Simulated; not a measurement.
With PBE in a plane-wave PAW code, SnO₂ in the rutile structure (P4_2/mnm) relaxes to a = 4.828 Å, c = 3.238 Å. Sn has 6 nearest neighbours from 2.09 Å (octahedral); O has 3 nearest neighbours from 2.09 Å (trigonal planar). Its formation energy from the elements is -154 kJ/mol of atoms, with no fitted shifts.

The Kohn–Sham gap is 0.68 eV (direct). The valence maximum lies at Γ and the conduction minimum at Γ.

Measured, for comparison: a (Å) 4.737 [room temperature; as given in Zenji Hiroi, Progress in Solid State Chemistry (2015), arXiv:1503.02262] against 4.828; c (Å) 3.186 [room temperature; as given in Zenji Hiroi, Progress in Solid State Chemistry (2015), arXiv:1503.02262] against 3.238. The calculation is for a static lattice.

The PBE relaxation kept the symmetry of its start. The references are the lowest solids computed at this level, not always the standard phases (solids in place of the gases). Spin–orbit coupling is left out wherever it is not named.

Potentials: the earlier of the program's two PAW sets.
